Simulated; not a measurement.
**SiH₃+ (singlet): one geometry, many settings at distance Si1–H3 = 2.395 Å**

What do other methods and options give for SiH₃+ (singlet) at this geometry, and how long do they take?

Computed with an electronic-structure code, Gaussian basis. Level: the settings change from run to run.

26 further runs of the same task are left out: 6 for a known fault of the program, 1 for a mislabelled method, 15 that didn't finish, 4 set aside as unsound or not needed.

**1. What is computed**

The geometry derives from a PBE0/def2-TZVP stationary point (not a proven minimum). One bond is set to the value named and the two fragments are kept rigid.

4 atoms, charge 1, spin multiplicity 1.

Atoms are counted from 1 here; the program's logs count them from 0.

Bond lengths: Si1–H2 1.472 Å, Si1–H4 1.472 Å. Angles: H2–Si1–H4 120.0°.

**2. CCSDT(Q) on UHF/cc-pVDZ**

in.yaml reads:

```yaml
crystal:
  periodic: [false, false, false]
  atoms:
    - {symbol: Si, position_ang: [0.015202, -0.025752, 0.000059]}
    - {symbol: H, position_ang: [1.487145, -0.011525, -0.000037]}
    - {symbol: H, position_ang: [-1.202290, 2.036701, -0.004667]}
    - {symbol: H, position_ang: [-0.708448, -1.307603, 0.003060]}
basis:
  gaussian: {orbitals: cc-pVDZ}
total_charge: 1
magnetization: {spin_polarized: true, initial_magnetization: 0}
correlation: {method: ccsdt_q, electrons: outside_noble_gas}
accuracy: high
```

The run is started by

```console
$ dft run in.yaml --threads 1 --pin off --events-out ev --progress --plain --max-ram 2393MiB
```

Output (excerpt; [...] marks lines left out):

```text
Functional definition: HF
  name "HF"
  cite "Fock, Z. Phys. 61, 126 (1930) doi:10.1007/BF01340294"
  parent pbe
[...]
665 factors; integrals over basis functions are off by at most 3.5e-9 eV
[...]
mean field -7898.03089352 eV, -290.2472818594 hartree, gradient 7.8e-9 eV, S^2 0.603997; 6 other end points of the search recorded, 0 dependent functions left out
determinant -7898.03089352 eV, -290.2472818594 hartree, with singles and doubles -7901.02469538 eV, -290.3573020483 hartree
determinant -7895.72478266 eV, -290.1625338482 hartree, with singles and doubles -7898.24640938 eV, -290.2552019211 hartree
determinant -7897.55168463 eV, -290.2296712575 hartree, with singles and doubles -7901.07091654 eV, -290.3590006447 hartree
5 core orbitals not correlated: weight in the atoms' cores, before any rotation towards them, 1.000 or more for the frozen orbitals, at most 0.000 for the correlated occupied ones
reference -7898.03089352 eV, -290.2472818594 hartree; 3, 3 occupied and 25, 25 virtual orbitals, 665 factors
second order -1.89117295 eV of doubles, -0.00000000 eV of singles
cycle   1  -2.33709474 eV  change   -4.5e-1 eV  update   6.8e-2
[...]
cycle  27  -3.15735364 eV  change  -3.4e-10 eV  update  8.6e-11
perturbative correction -0.00545986 eV, -0.0002006462 hartree
Total energy: -7901.19370703 eV, -290.3635131119 hartree
```

It took 10 s on 1 thread of Intel Xeon Platinum 8259CL at 2.50GHz, shared host.

From the report: ⟨S²⟩ of the determinant 0.604 (pure singlet: 0.00); correlation -3.1628 eV; T1 0.125; largest double amplitude 0.35. The determinant is far from a pure spin state, so its energy mixes those of several spin states (harmless only where they are near-degenerate, as at dissociation).

**3. CCSDT(Q)/6-31G***

Edit in.yaml of step 2 so:

```diff
@@ -8,6 +8,8 @@
 basis:
-  gaussian: {orbitals: cc-pVDZ}
+  gaussian: {orbitals: "6-31G*"}
 total_charge: 1
-magnetization: {spin_polarized: true, initial_magnetization: 0}
-correlation: {method: ccsdt_q, electrons: outside_noble_gas}
-accuracy: high
+magnetization: {spin_polarized: false}
+hamiltonian: {xc: {name: PBE}}
+correlation: {method: ccsdt_q, electrons: valence}
+scf: {lower_state_search: off}
+output: {forces: true}
```

The command is unchanged.

Output (excerpt; [...] marks lines left out):

```text
Functional definition: PBE
  name "PBE"
  cite "Perdew, Burke & Ernzerhof, Phys. Rev. Lett. 77, 3865 (1996) doi:10.1103/PhysRevLett.77.3865"
  parent pbe
[...]
444 factors; integrals over basis functions are off by at most 7.9e-8 eV
[...]
mean field -7909.11992326 eV, -290.6547961857 hartree, gradient 8.3e-6 eV, S^2 0.000000; 0 other end points of the search recorded, 0 dependent functions left out
5 core orbitals not correlated: weight in the atoms' cores, before any rotation towards them, 1.000 or more for the frozen orbitals, at most 0.000 for the correlated occupied ones
reference -7896.58696380 eV, -290.1942184206 hartree; 3, 3 occupied and 17, 17 virtual orbitals, 444 factors
second order -2.30137559 eV of doubles, -0.22185586 eV of singles
cycle   1  -2.98729018 eV  change   -4.7e-1 eV  update   8.3e-2
[...]
cycle  14  -3.42929268 eV  change    4.2e-7 eV  update   1.4e-7
perturbative correction -0.00448835 eV, -0.0001649437 hartree
[...]
Total energy: -7900.02074483 eV, -290.3204075460 hartree
Atom 0 at     0.015202    -0.025752     0.000059 Å, force    -1.309384     2.218121    -0.005083 eV/Å
Atom 1 at     1.487145    -0.011525    -0.000037 Å, force     0.250313     0.015765    -0.000047 eV/Å
Atom 2 at    -1.202290     2.036701    -0.004667 Å, force     1.193817    -2.022348     0.004634 eV/Å
Atom 3 at    -0.708448    -1.307603     0.003060 Å, force    -0.134746    -0.211539     0.000496 eV/Å
Dipole moment:    -0.003627     0.006145    -0.000014 e Å
Checks for a lower state left out: starts, cluster_reference, orbital_swaps, neighbouring_geometries, increment
```

Wall time 3 s (1 thread of Intel Xeon Platinum 8259CL at 2.50GHz, shared host).

From the report: correlation -3.4338 eV; T1 0.021; largest double amplitude 0.31. The orbitals are Kohn-Sham ones, so correlation energy and T1 don't compare with those on Hartree-Fock orbitals.

**4. CASSCF(2,2)/cc-pVDZ**

in.yaml reads:

```yaml
crystal:
  periodic: [false, false, false]
  atoms:
    - {symbol: Si, position_ang: [0.015202, -0.025752, 0.000059]}
    - {symbol: H, position_ang: [1.487145, -0.011525, -0.000037]}
    - {symbol: H, position_ang: [-1.202290, 2.036701, -0.004667]}
    - {symbol: H, position_ang: [-0.708448, -1.307603, 0.003060]}
basis:
  gaussian: {orbitals: cc-pVDZ}
total_charge: 1
correlation: {active_space: {window: {electrons: 2, orbitals: 2}}}
```

Same command.

Output:

```text
Functional definition: HF
  name "HF"
  cite "Fock, Z. Phys. 61, 126 (1930) doi:10.1007/BF01340294"
  parent pbe
  exchange = exact_x
  correlation = 0
311 factors; integrals over basis functions are off by at most 1.7e-3 eV
mean field evaluation 1: about -7897.1932 eV, gradient 7.5e0 eV
mean field evaluation 2: about -7897.1926 eV, gradient 7.5e0 eV
mean field evaluation 4: about -7897.5515 eV, gradient 2.0e-1 eV
mean field evaluation 8: about -7897.5517 eV, gradient 3.1e-4 eV
mean field -7897.55168729 eV, -290.2296713551 hartree, gradient 2.0e-6 eV, S^2 0.000000; 0 other end points of the search recorded, 0 dependent functions left out
reference -7897.55168729 eV, -290.2296713551 hartree; 8, 8 occupied and 25, 25 virtual orbitals, 311 factors
state -7898.77907959 eV, -290.2747771903 hartree
Total energy: -7898.77907959 eV, -290.2747771903 hartree
```

Wall time 0.48 s (1 thread of Intel Xeon Platinum 8259CL at 2.50GHz, shared host).

From the report: 4 determinants; active occupations 1.81, 0.19.

**5. CCSD on RHF/cc-pVTZ-DK**

Edit in.yaml of step 4 so:

```diff
@@ -8,4 +8,6 @@
 basis:
-  gaussian: {orbitals: cc-pVDZ}
+  gaussian: {orbitals: cc-pVTZ-DK}
 total_charge: 1
-correlation: {active_space: {window: {electrons: 2, orbitals: 2}}}
+magnetization: {spin_polarized: false}
+correlation: {method: ccsd, electrons: outside_noble_gas, diis_vectors: 1}
+scf: {omitted_lower_state_checks: [cluster_reference]}
```

Same command.

Output (excerpt; [...] marks lines left out):

```text
Functional definition: HF
  name "HF"
  cite "Fock, Z. Phys. 61, 126 (1930) doi:10.1007/BF01340294"
  parent pbe
[...]
426 factors; integrals over basis functions are off by at most 1.0e-3 eV
[...]
mean field -7914.32034039 eV, -290.8459079902 hartree, gradient 1.0e-6 eV, S^2 0.000000; 0 other end points of the search recorded, 0 dependent functions left out; unrestricted orbitals would lower it
5 core orbitals not correlated: weight in the atoms' cores, before any rotation towards them, 1.000 or more for the frozen orbitals, at most 0.000 for the correlated occupied ones
reference -7914.32034039 eV, -290.8459079902 hartree; 3, 3 occupied and 68, 68 virtual orbitals, 426 factors
second order -3.05520752 eV of doubles, -0.00000000 eV of singles
cycle   1  -3.60524649 eV  change   -5.5e-1 eV  update   7.9e-2
[...]
cycle  15  -3.97325689 eV  change   -1.3e-6 eV  update   2.0e-6
Total energy: -7918.29359727 eV, -290.9919224876 hartree
Relativity: scalar
Checks for a lower state left out: cluster_reference
```

It took 1.1 s on 1 thread of Intel Xeon Platinum 8259CL at 2.50GHz, shared host.

From the report: correlation -3.9733 eV; T1 0.018; largest double amplitude 0.25.

**6. CISD/cc-pVTZ**

in.yaml reads:

```yaml
crystal:
  periodic: [false, false, false]
  atoms:
    - {symbol: Si, position_ang: [0.015202, -0.025752, 0.000059]}
    - {symbol: H, position_ang: [1.487145, -0.011525, -0.000037]}
    - {symbol: H, position_ang: [-1.202290, 2.036701, -0.004667]}
    - {symbol: H, position_ang: [-0.708448, -1.307603, 0.003060]}
basis:
  gaussian: {orbitals: cc-pVTZ}
total_charge: 1
correlation: {active_space: {ras: {orbitals: [3, 0, 68], electrons: 6, max_holes: 2, max_particles: 2}, fixed_orbitals: true}}
accuracy: high
```

Same command.

Output:

```text
Functional definition: HF
  name "HF"
  cite "Fock, Z. Phys. 61, 126 (1930) doi:10.1007/BF01340294"
  parent pbe
  exchange = exact_x
  correlation = 0
1182 factors; integrals over basis functions are off by at most 4.0e-9 eV
mean field evaluation 1: about -7897.5081 eV, gradient 8.4e0 eV
mean field evaluation 2: about -7897.5084 eV, gradient 8.4e0 eV
mean field evaluation 4: about -7897.9437 eV, gradient 3.7e-1 eV
mean field evaluation 8: about -7897.9441 eV, gradient 1.6e-4 eV
mean field -7897.94411199 eV, -290.2440926968 hartree, gradient 1.5e-8 eV, S^2 0.000000; 0 other end points of the search recorded, 0 dependent functions left out
reference -7897.94411199 eV, -290.2440926968 hartree; 8, 8 occupied and 68, 68 virtual orbitals, 1182 factors
state -7901.67930513 eV, -290.3813585131 hartree
Total energy: -7901.67930513 eV, -290.3813585131 hartree
```

It took 3.5 s on 1 thread of Intel Xeon Platinum 8259CL at 2.50GHz, shared host.

From the report: 15,679 determinants.

**7. All runs side by side**

Where basis and cores are those of an earlier FCI/cc-pVDZ run (-7901.1956 eV), and the state is the same kind, the miss against it is given.

```tsv
level	correlated	functions	energy (eV)	from FCI (meV)	time
CCSDT(Q) on UHF/cc-pVDZ	outside noble gas	33	-7901.1937	1.9	10 s
CCSDT(Q)/6-31G* (on PBE orbitals)	valence	25	-7900.0207		3 s
CASSCF(2,2)/cc-pVDZ		33	-7898.7791	2416.5	0.48 s
CCSD on RHF/cc-pVTZ-DK	outside noble gas	76	-7918.2936		1.1 s
CISD/cc-pVTZ	outside noble gas	76	-7901.6793		3.5 s
```

**8. Results**

| quantity | value |
| --- | --- |
| runs | 5 |
| quickest | CASSCF(2,2)/cc-pVDZ, 0.48 s |
| slowest | CCSDT(Q) on UHF/cc-pVDZ, 10 s |

In words: Total energies in different bases, with other cores or another treatment of relativity can't be set against each other. CCSDT(Q) on UHF/cc-pVDZ took 21 times as long as CASSCF(2,2)/cc-pVDZ; the jobs differ in more than the method. Hartree-Fock, CASSCF and CASCI lack dynamic correlation by design.
